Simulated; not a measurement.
Lattice constant a of some cubic elemental solids other than molecular ones

Method: revPBE (PAW). References are measured values corrected to a static lattice. The table is a random draw of 6 from 10 solids with such references.

Values in Å.

| solid | reference | revPBE | error (%) |
|---|---|---|---|
| fcc Sr | 6.045¶ | 6.126 | +1.34 |
| fcc Ag | 4.062 | 4.192 | +3.20 |
| fcc Cu | 3.595¶ | 3.660 | +1.81 |
| bcc K | 5.212¶ | 5.421 | +4.01 |
| bcc W | 3.16 | 3.193 | +1.04 |
| bcc V | 3.021 | 3.014 | -0.23 |

Over these 6 solids the mean error is +1.86 %, the mean absolute error 1.94 % (median 1.57 %), and the worst case bcc K at +4.01 %; the value is too high in 5 of 6 cases. Over all 10, from unrounded values, the mean error is +1.91 % and the mean absolute error 1.96 % (median 1.37 %).

All these references are brought to a static lattice.

Spin–orbit coupling is left out, also for the solids with elements from indium on (bcc W); its size isn't shown.

¶ marks references of a special kind: fcc Sr, 6.045 Å (measured, low-temperature or extrapolated to 0 K; zero-point anharmonic expansion removed; as tabulated in Csonka et al. (2009), arXiv:0903.4037); fcc Cu, 3.595 Å (measured, low-temperature or extrapolated to 0 K; zero-point anharmonic expansion removed; as tabulated in Csonka et al. (2009), arXiv:0903.4037); bcc K, 5.212 Å (measured, low-temperature or extrapolated to 0 K; zero-point anharmonic expansion removed; as tabulated in Csonka et al. (2009), arXiv:0903.4037).

Differences are worked out from the printed values.

The program's density-functional and Hartree–Fock values are scalar-relativistic unless marked +SOC, with PAW data made under PBE.

The program's runs of the 6 crystals in the table have no spin polarisation.

Not in this set, of the elemental solids other than molecular ones with a reference value in our tables and a result at some level: 19 for no value at revPBE (not run, a failed fit, an unstable or unbound cell, or a value held back for tests); 19 for a reference at room or unstated temperature; 4 for a high-temperature or high-pressure phase. These can be a level's best or worst cases. At least 1 more with a reference value is held back for tests. Solids without a released value at any level aren't counted. Layered and molecular crystals are counted apart. The metals Ce to Yb are counted apart.

References as tabulated in Csonka et al. (2009), arXiv:0903.4037; Mejia-Rodriguez and Trickey (2018), arXiv:1807.09216.

The program is an electronic-structure code.
